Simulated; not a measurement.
Property card for TiAl

TiAl:
```
CELL_PARAMETERS angstrom
      2.79454     0.00000     0.00000
      0.00000     2.79454     0.00000
      0.00000     0.00000     4.03889
ATOMIC_POSITIONS crystal
  Ti 0.50000 0.50000 0.50000
  Al 0.00000 0.00000 0.00000
```

Space group P4/mmm (No. 123), L1₀ or tetragonal B2; conventional cell a = 2.7945 Å, b = 2.7945 Å, c = 4.0389 Å, α = 90.00°, β = 90.00°, γ = 90.00°.

Method: DFT-PBEsol with PAW potentials. The cell and atoms are relaxed at this level. Other levels are named where they apply.

Cell and energy:

- Volume per atom = 15.77 Å³
- Density = 3.94 g/cm³
- Formation energy from the elements (no fitted shifts) = -403 meV/atom

Electronic structure:

* **Electronic character**: metallic (no gap)
* **Density of states at the Fermi level**: 0.89 states/eV per atom (mean over ±0.08 eV)

Mechanics:

* **Bulk modulus (Birch–Murnaghan fit)**: 120 GPa
* **Pressure derivative B′**: 3.9
* **Elastic constants (relaxed ions, GPa)**: C11 = 206, C12 = 63.2, C13 = 92.2, C33 = 176, C44 = 120, C66 = 39.4
* **Mechanical stability**: stable (all eigenvalues of C positive)
* **Hill bulk and shear moduli**: 120 and 70.6 GPa
* **Young's modulus**: 177 GPa
* **Poisson's ratio**: 0.25
* **Debye temperature from the elastic constants**: 558 K

Phonons:

Highest zone-centre frequency: 38.7 meV
Zone-centre stability: no imaginary mode at Γ
Dynamical stability on the path: stable (no imaginary branch)
Zero-point energy: 45.0 meV/atom
Vibrational entropy at 300 K: 23.9 J/(K·mol of atoms)

Measured values beside these (the calculation is for a static lattice, so differences also hold thermal and zero-point effects unless the basis says static lattice):

| quantity | measured | PBEsol | basis and source |
|---|---|---|---|
| c (Å) | 4.077 | 4.039 | temperature not stated; as given in Rajendra R. Zope, Y. Mishin, Physical review. B, Condensed matter (2003), arXiv:cond-mat/0306298 |
| ΔH_f (eV/atom) | -0.38 | -0.40 | temperature not stated; as given in Rajendra R. Zope, Y. Mishin, Physical review. B, Condensed matter (2003), arXiv:cond-mat/0306298 |

The PBEsol relaxation kept the symmetry of its start. No spin polarisation was allowed. As this level gives no gap, shear constants depend on the k-mesh and smearing (Fermi–Dirac, 0.1 eV here). As this level gives no gap, phonon frequencies hold no LO–TO term and depend on the k-mesh and smearing (Fermi–Dirac, 0.1 eV here). Axis ratios of metals converge slowly with the k-mesh, so a and c are less sure than the volume. The references are the lowest solids computed at this level, not always the standard phases.

Potentials: the earlier of the program's two PAW sets. The files were generated under PBE; for other functionals the program regenerates the frozen cores, and for LDA and PBEsol the local potential too.
